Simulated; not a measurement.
## Ladder of methods for the lattice parameter c of 1T (CdI2-type) HfS2

Reference value: 5.83 Å (measured, temperature not stated, zero-point anharmonic expansion removed (computed with revB86b-DF2); no thermal correction; as tabulated in Björkman (2014), arXiv:1406.2436).

### Question
Put these levels in order of the lattice parameter c that they give for 1T (CdI2-type) HfS2, smallest first: HSE06, PBE, rVV10.

### Answer
rVV10 (5.851 Å), HSE06 (6.679 Å), PBE (6.822 Å)

Differences against the reference: PBE +17.0 %, rVV10 +0.36 %, HSE06 +14.6 %.

The reference has its zero-point expansion removed but not its thermal expansion, so thermal vibrations still enter the comparison.  Density-functional levels without +SOC have no spin–orbit coupling. PBE, HSE06: the cell comes from a level without a dispersion term, which matters for the spacing of layers, chains or molecules. Cutoffs and k meshes differ between the levels. The program's density-functional and Hartree–Fock values are scalar-relativistic unless marked +SOC, with PAW data made under PBE.

Differences are worked out from the printed values.
